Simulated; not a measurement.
According to DFT-r²SCAN+D4 with PAW potentials, Sn in the diamond structure (Fd-3m) relaxes to a = 6.545 Å. Sn has 4 nearest neighbours from 2.83 Å (tetrahedral).

Electronic character: no gap, with almost no states at the Fermi level (zero-gap or semimetallic).

Measured, for comparison: gap (eV) 0.00 [temperature not stated; as given in arXiv:1807.05623] against 0.00 (no spin–orbit coupling); a (Å) 6.477 [static lattice; 0 K; as given in Daniel Mejia-Rodriguez, S. B. Trickey, Physical review. B. (2018), arXiv:1807.09216] against 6.545. The calculation is for a static lattice.

This is a known low-temperature phase of the composition, computed here at zero pressure and temperature. The cell was relaxed with r²SCAN+D4 under the symmetry of its start; its stability against distortions is not shown here. The pairwise dispersion correction was not fitted to metals. Scalar-relativistic: spin–orbit coupling is off unless named, which matters more the heavier the elements.

Potentials: the earlier of the program's two PAW sets. The files were generated under PBE; for other functionals the program regenerates the frozen cores, and for LDA and PBEsol the local potential too.
